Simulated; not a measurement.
# C6H14O: one molecule under many settings, part 2 of 2

Gaussian basis; the settings change from run to run. Earlier steps stand in the parts before.

**8. PBEsol/cc-pVDZ**

Set apart from the defaults: D3(BJ) with three-body dispersion.

in.yaml

```yaml
crystal:
  periodic: [false, false, false]
  atoms:
    - {symbol: C, position_ang: [0.821733, -2.968069, -0.450286]}
    - {symbol: C, position_ang: [0.178075, -1.603501, -0.624982]}
    - {symbol: C, position_ang: [-0.033035, -0.885018, 0.698726]}
    - {symbol: C, position_ang: [-0.750008, 0.451520, 0.578216]}
    - {symbol: C, position_ang: [0.027477, 1.524201, -0.172648]}
    - {symbol: C, position_ang: [-0.750454, 2.822355, -0.266778]}
    - {symbol: O, position_ang: [1.308420, 1.735831, 0.400607]}
    - {symbol: H, position_ang: [0.968479, -3.470267, -1.409287]}
    - {symbol: H, position_ang: [0.203598, -3.618642, 0.175236]}
    - {symbol: H, position_ang: [1.799342, -2.880630, 0.032020]}
    - {symbol: H, position_ang: [-0.786656, -1.713128, -1.135494]}
    - {symbol: H, position_ang: [0.804442, -0.991957, -1.282210]}
    - {symbol: H, position_ang: [0.937281, -0.728495, 1.181377]}
    - {symbol: H, position_ang: [-0.609589, -1.535746, 1.366252]}
    - {symbol: H, position_ang: [-0.977296, 0.837536, 1.581352]}
    - {symbol: H, position_ang: [-1.717817, 0.310618, 0.082026]}
    - {symbol: H, position_ang: [0.243390, 1.170647, -1.185612]}
    - {symbol: H, position_ang: [-1.696467, 2.678075, -0.794541]}
    - {symbol: H, position_ang: [-0.168949, 3.578687, -0.796743]}
    - {symbol: H, position_ang: [-0.982968, 3.205358, 0.732988]}
    - {symbol: H, position_ang: [1.181009, 2.080615, 1.289771]}
basis:
  gaussian: {orbitals: cc-pVDZ}
hamiltonian: {xc: {name: PBEsol}, dispersion: d3bjatm}
```

Launch:

```bash
$ dft run in.yaml --threads 2 --pin off --events-out ev --progress --plain --max-ram 22528MiB --backend cpu
```

Standard output:

```text
Functional definition: PBEsol
  name "PBEsol"
  cite "Perdew et al., Phys. Rev. Lett. 100, 136406 (2008) doi:10.1103/PhysRevLett.100.136406"
  cite "Perdew, Burke & Ernzerhof, Phys. Rev. Lett. 77, 3865 (1996) doi:10.1103/PhysRevLett.77.3865"
  parent pbesol
  exchange = pbesol_x
  correlation = pbesol_c
2027 factors; their error is unknown
mean field evaluation 1: about -8432.2814 eV, gradient 8.7e1 eV
mean field evaluation 2: about -8406.6352 eV, gradient 1.3e2 eV
mean field evaluation 4: about -8451.1429 eV, gradient 8.3e0 eV
mean field evaluation 8: about -8451.2909 eV, gradient 1.5e-1 eV
mean field evaluation 16: about -8451.2166 eV, gradient 4.6e-4 eV
mean field -8451.21658612 eV, -310.5764810995 hartree, gradient 2.3e-5 eV, S^2 0.000000; 0 other end points of the search recorded, 0 dependent functions left out
reference -8451.21662582 eV, -310.5764825584 hartree; 29, 29 occupied and 139, 139 virtual orbitals, 2027 factors
Total energy: -8451.38900420 eV, -310.5828173470 hartree
```

Run time: 3 s. Hardware: 2 threads of AMD EPYC 7R13, shared host.

**9. B2PLYP/ANO-RCC-VTZP**

Options: atoms shaken by 0.03 Å, the search for lower states set to light.

in.yaml

```yaml
crystal:
  periodic: [false, false, false]
  atoms:
    - {symbol: C, position_ang: [0.830121, -2.923437, -0.422981]}
    - {symbol: C, position_ang: [0.189561, -1.598009, -0.590699]}
    - {symbol: C, position_ang: [-0.038613, -0.890202, 0.674212]}
    - {symbol: C, position_ang: [-0.762828, 0.489481, 0.613084]}
    - {symbol: C, position_ang: [-0.002258, 1.450463, -0.197222]}
    - {symbol: C, position_ang: [-0.722139, 2.818381, -0.267204]}
    - {symbol: O, position_ang: [1.309347, 1.703771, 0.397421]}
    - {symbol: H, position_ang: [0.930245, -3.465715, -1.387418]}
    - {symbol: H, position_ang: [0.179958, -3.584650, 0.184135]}
    - {symbol: H, position_ang: [1.776209, -2.867005, 0.042106]}
    - {symbol: H, position_ang: [-0.785819, -1.738154, -1.105395]}
    - {symbol: H, position_ang: [0.814689, -0.988434, -1.270754]}
    - {symbol: H, position_ang: [0.911314, -0.696088, 1.169091]}
    - {symbol: H, position_ang: [-0.585749, -1.508267, 1.333586]}
    - {symbol: H, position_ang: [-0.991533, 0.770249, 1.582320]}
    - {symbol: H, position_ang: [-1.721058, 0.302640, 0.115785]}
    - {symbol: H, position_ang: [0.257710, 1.124647, -1.158011]}
    - {symbol: H, position_ang: [-1.699271, 2.666520, -0.818990]}
    - {symbol: H, position_ang: [-0.148813, 3.585747, -0.810665]}
    - {symbol: H, position_ang: [-0.973351, 3.202020, 0.724682]}
    - {symbol: H, position_ang: [1.214138, 2.010707, 1.252753]}
basis:
  gaussian: {orbitals: ANO-RCC-VTZP}
hamiltonian: {xc: {name: B2PLYP}}
scf: {lower_state_search: light}
```

Launch:

```bash
$ dft run in.yaml --threads 2 --pin off --events-out ev --progress --plain --max-ram 22528MiB --backend cuda --devices 0, --max-vram 18GiB
```

Standard output, shortened:

```text
Functional definition: B2PLYP
  name "B2PLYP"
  cite "Grimme, J. Chem. Phys. 124, 034108 (2006) doi:10.1063/1.2148954"
  cite "Becke, Phys. Rev. A 38, 3098 (1988) doi:10.1103/PhysRevA.38.3098"
  cite "Lee, Yang & Parr, Phys. Rev. B 37, 785 (1988) doi:10.1103/PhysRevB.37.785"
[...]
2280 factors; integrals over basis functions are off by at most 1.1e-3 eV
[...]
mean field -8485.82562520 eV, -311.8483398271 hartree, gradient 3.7e-6 eV, S^2 0.000000; 0 other end points of the search recorded, 0 dependent functions left out
7 core orbitals not correlated: weight in the atoms' cores, before any rotation towards them, 1.000 or more for the frozen orbitals, at most 0.000 for the correlated occupied ones
reference -8485.82587019 eV, -311.8483488303 hartree; 22, 22 occupied and 377, 377 virtual orbitals, 2280 factors
second order -42.89249075 eV of doubles, -0.00000000 eV of singles
Total energy: -8497.40684270 eV, -312.2739417199 hartree
Relativity: scalar
```

It took 11 s on 1 × H100 (card shared with other runs) with 2 threads of AMD EPYC 7R13, shared host; peak host memory 2.5 GiB.

**10. r2SCAN/6-31G**

Set apart from the defaults: a grid of angular degree 23, D3(BJ) with three-body dispersion, the search for lower states set to full.

in.yaml

```yaml
crystal:
  periodic: [false, false, false]
  atoms:
    - {symbol: C, position_ang: [0.821733, -2.968069, -0.450286]}
    - {symbol: C, position_ang: [0.178075, -1.603501, -0.624982]}
    - {symbol: C, position_ang: [-0.033035, -0.885018, 0.698726]}
    - {symbol: C, position_ang: [-0.750008, 0.451520, 0.578216]}
    - {symbol: C, position_ang: [0.027477, 1.524201, -0.172648]}
    - {symbol: C, position_ang: [-0.750454, 2.822355, -0.266778]}
    - {symbol: O, position_ang: [1.308420, 1.735831, 0.400607]}
    - {symbol: H, position_ang: [0.968479, -3.470267, -1.409287]}
    - {symbol: H, position_ang: [0.203598, -3.618642, 0.175236]}
    - {symbol: H, position_ang: [1.799342, -2.880630, 0.032020]}
    - {symbol: H, position_ang: [-0.786656, -1.713128, -1.135494]}
    - {symbol: H, position_ang: [0.804442, -0.991957, -1.282210]}
    - {symbol: H, position_ang: [0.937281, -0.728495, 1.181377]}
    - {symbol: H, position_ang: [-0.609589, -1.535746, 1.366252]}
    - {symbol: H, position_ang: [-0.977296, 0.837536, 1.581352]}
    - {symbol: H, position_ang: [-1.717817, 0.310618, 0.082026]}
    - {symbol: H, position_ang: [0.243390, 1.170647, -1.185612]}
    - {symbol: H, position_ang: [-1.696467, 2.678075, -0.794541]}
    - {symbol: H, position_ang: [-0.168949, 3.578687, -0.796743]}
    - {symbol: H, position_ang: [-0.982968, 3.205358, 0.732988]}
    - {symbol: H, position_ang: [1.181009, 2.080615, 1.289771]}
basis:
  gaussian: {orbitals: 6-31G, final_grid: {core_spheres: 8, valence_spheres: 7, degree: 23}}
hamiltonian: {xc: {name: r2SCAN}, dispersion: d3bjatm}
scf: {lower_state_search: full}
output: {forces: true}
```

Launch:

```bash
$ dft run in.yaml --threads 2 --pin off --events-out ev --progress --plain --max-ram 22528MiB --backend cpu
```

Standard output, shortened:

```text
Functional definition: r2SCAN
  name "r2SCAN"
  cite "Furness, Kaplan, Ning, Perdew & Sun, J. Phys. Chem. Lett. 11, 8208 (2020) doi:10.1021/acs.jpclett.0c02405"
  cite "Furness, Kaplan, Ning, Perdew & Sun, J. Phys. Chem. Lett. 11, 9248 (2020) doi:10.1021/acs.jpclett.0c03077"
  parent r2scan
[...]
1285 factors; integrals over basis functions are off by at most 2.5e-4 eV
[...]
mean field -8490.18576247 eV, -312.0085719163 hartree, gradient 5.7e-5 eV, S^2 0.000000; 0 other end points of the search recorded, 0 dependent functions left out
[...]
reference -8490.18576760 eV, -312.0085721048 hartree; 29, 29 occupied and 62, 62 virtual orbitals, 1285 factors
Total energy: -8490.32014286 eV, -312.0135103045 hartree
Atom 0 at     0.821733    -2.968069    -0.450286 Å, force     0.121830    -0.261471     0.034490 eV/Å
[...]
Atom 11 at     0.804442    -0.991957    -1.282210 Å, force     0.120506     0.115177    -0.093689 eV/Å
Atom 12 at     0.937281    -0.728495     1.181377 Å, force     0.175908     0.065195     0.062085 eV/Å
Atom 13 at    -0.609589    -1.535746     1.366252 Å, force    -0.109409    -0.123517     0.111064 eV/Å
Atom 14 at    -0.977296     0.837536     1.581352 Å, force    -0.051700     0.076279     0.200368 eV/Å
Atom 15 at    -1.717817     0.310618     0.082026 Å, force    -0.160210    -0.036387    -0.079961 eV/Å
Atom 16 at     0.243390     1.170647    -1.185612 Å, force     0.043981    -0.052765    -0.095946 eV/Å
Atom 17 at    -1.696467     2.678075    -0.794541 Å, force    -0.120772    -0.010218    -0.061173 eV/Å
Atom 18 at    -0.168949     3.578687    -0.796743 Å, force     0.082930     0.091408    -0.062757 eV/Å
Atom 19 at    -0.982968     3.205358     0.732988 Å, force    -0.035573     0.054546     0.152404 eV/Å
Atom 20 at     1.181009     2.080615     1.289771 Å, force     0.061946     0.334706     0.900867 eV/Å
Dipole moment:    -0.327363     0.072949     0.163155 e Å
```

It took 2.4 s on 2 threads of AMD EPYC 7R13, shared host.

Largest force 1.270 eV/Å, dipole 1.79 D.

**11. The runs in one table**

```csv
level,charge,multiplicity,geometry,functions,energy (eV),time
SPW92/cc-pVTZ,1,2,shaken,406,-8410.226,7.5 s
B3LYP5/cc-pVDZ,0,1,scaled,168,-8491.764,6 s
BLYP/def2-TZVP,0,3,relaxed,301,-8490.981,10 s
SVWN5/cc-pVTZ,0,1,relaxed,406,-8425.416,14 s
r2SCAN/cc-pVTZ-DK,0,1,shaken,406,-8498.953,19 s
B2GP-PLYP/def2-TZVPP,0,1,shaken,413,-8491.512,4.9 s
PBEsol/cc-pVDZ,0,1,relaxed,168,-8451.389,3 s
B2PLYP/ANO-RCC-VTZP,0,1,shaken,406,-8497.407,11 s
r2SCAN/6-31G,0,1,relaxed,91,-8490.320,2.4 s
```

**12. Outcome**

What follows sums up all 2 parts.

```
                                         quantity                    value
                                             runs                        9
                                         quickest      r2SCAN/6-31G, 2.4 s
                                          slowest  r2SCAN/cc-pVTZ-DK, 19 s
spread of total energies, same state and geometry                  64.9 eV
                  dipole, same state and geometry           1.42 to 1.79 D
```

In words: Run time spans a factor of 8, from r2SCAN/6-31G to r2SCAN/cc-pVTZ-DK. The jobs differ in tasks and options as well as level. The totals spread over 65 eV; they can't be compared across methods or bases. At the PBE0-D4/def2-TZVP geometry and in the same state, the sound runs without point charges leave forces up to 1.27 eV/Å (r2SCAN/6-31G), against 8.0 eV/Å where the atoms were moved.
